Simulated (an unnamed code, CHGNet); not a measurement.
For rock-salt SnTe (cubic form, which distorts at low temperature), the machine-learned potential CHGNet 0.3.0 (trained on PBE and PBE+U data) gives:

- lattice constant a = 6.416 Å
- enthalpy of formation = -0.466 eV/atom

Problem. What does r²SCAN+rVV10 (plane waves, PAW; the unnamed code) give for the same quantities?

Solution. 
- lattice constant a: 6.330 Å (shrinks by 1.3 %)
- formation enthalpy: -0.318 eV/atom (moves by +0.148 eV/atom)

For comparison: lattice constant a 6.316 Å (measured, room temperature, not corrected to a static lattice; as tabulated in Maiti et al. (2022), arXiv:2109.01420); formation enthalpy -0.315 ± 0.004 eV/atom (measured, 298 K, copied from a table, unchecked, no zero-point or thermal correction; as tabulated in Wang et al. (2021), doi:10.1038/s41598-021-94550-5).

Changes are worked out from the printed values.

Unless a cell is named, each level is at its own relaxed cell (CHGNet 0.3.0 33.01, r²SCAN+rVV10 31.70 Å³/atom).

Levels without +SOC leave out spin–orbit coupling, which shifts energies and cells of such heavy elements.

Caveats: symmetry holds this phase in the static calculation, where it need not be a minimum (r²SCAN+rVV10); the energies of CHGNet 0.3.0 can hold anion corrections fitted to measured formation enthalpies (CHGNet 0.3.0). The unnamed code's density-functional and Hartree–Fock values are scalar-relativistic unless marked +SOC, with PAW data made under PBE.
